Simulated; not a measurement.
For wurtzite GaN, PBEsol (PAW) gives:

```
Item                                   Value
------------------------------  ------------
lattice constant a                   3.183 Å
lattice parameter c                  5.185 Å
cohesive energy                 4.84 eV/atom
elastic constant C11                 344 GPa
elastic constant C44                91.5 GPa
Voigt–Reuss–Hill shear modulus       107 GPa
```

Q: What does Hartree–Fock (PAW) give for the same quantities?

A: 
- lattice constant a: 3.191 Å (rises by 0.3 %)
- lattice parameter c: 5.173 Å (drops by 0.2 %)
- cohesive energy: 2.52 eV/atom (shrinks by 2.32 eV/atom)
- elastic constant C11: 424 GPa (grows by 23 %)
- elastic constant C44: 123 GPa (grows by 34 %)
- Voigt–Reuss–Hill shear modulus: 140 GPa (grows by 31 %)

For comparison: lattice constant a 3.189 Å (measured, room temperature, not corrected to a static lattice; as tabulated in Lucero et al. (2012), arXiv:1111.4515); lattice parameter c 5.185 Å (measured, room temperature, no zero-point or thermal correction; as tabulated in Lucero et al. (2012), arXiv:1111.4515); cohesive energy 4.53 eV/atom (measured, temperature not stated, no zero-point or thermal correction; as tabulated in Zoroddu et al. (2001), arXiv:cond-mat/0011434); elastic constant C11 390 GPa (measured, temperature not stated, not corrected to a static lattice, our sources range from 359 to 390; as tabulated in Oses et al. (2018), arXiv:1811.08464); elastic constant C44 105 GPa (measured, temperature not stated, no zero-point or thermal correction, our sources range from 98.0 to 105; as tabulated in Oses et al. (2018), arXiv:1811.08464); Voigt–Reuss–Hill shear modulus 120 GPa (measured, temperature not stated, no zero-point or thermal correction, Hill average of measured single-crystal constants; as tabulated in Oses et al. (2018), arXiv:1811.08464).

Changes are worked out from the printed values.

Unless a cell is named, each level is at its own relaxed cell (PBEsol 11.37, Hartree–Fock 11.40 Å³/atom).

The program's density-functional and Hartree–Fock values are scalar-relativistic unless marked +SOC, with PAW data made under PBE.
